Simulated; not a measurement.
ZrSe₂:
```
ZrSe2
1.0
    3.69371     0.00000     0.00000
   -1.84686     3.19885     0.00000
    0.00000     0.00000     5.94742
Zr Se
1 2
Direct
  0.00000   0.00000   0.00000
  0.33333   0.66667   0.26627
  0.66667   0.33333   0.73373
```

Relaxed with LDA. Special points in fractions of this cell's reciprocal vectors: Γ (0.000, 0.000, 0.000); M (0.500, 0.000, 0.000); K (0.333, 0.333, 0.000); A (0.000, 0.000, 0.500); L (0.500, 0.000, 0.500); H (0.333, 0.333, 0.500).

Problem. List the band energies nearest the Fermi level at these points for plane-wave PAW LDA.

Solution. In eV from the Fermi level; about four levels below and three above (degenerate sets whole), none deeper than 8.9 eV; points with the same levels are listed once.

```tsv
k	below	above
Γ	-2.80 -2.80 -0.03 -0.03	0.09 0.94 0.94
M	-3.08 -2.62 -2.58 -1.56	0.21 2.61 3.06
K	-4.02 -4.02 -2.60 -2.60 -1.88	1.75 2.62 2.62
A	-2.72 -2.72 -2.71 -0.34 -0.34	0.89 0.89 1.77
L	-2.89 -1.00 -1.00 -0.07	2.61 3.03 4.29
H	-3.56 -2.91 -2.23 -2.23	1.81 1.94 1.94
```

Space group P-3m1 (CdI2 type). The cell was relaxed with LDA under the symmetry of its start. The run is not spin-polarised. A crystal of weakly bound layers computed without a dispersion correction: the cell and the soft elastic constants depend strongly on that. The measured gap is 1.18 eV (fundamental, indirect; temperature not stated; sources disagree; as given in Miłosz Rybak, Tomasz Woźniak, Magdalena Birowska et al., Nanomaterials (2022), arXiv:2210.12074), which this level misses. Spin–orbit coupling is left out wherever it is not named.

Potentials: the later of the program's two PAW sets.
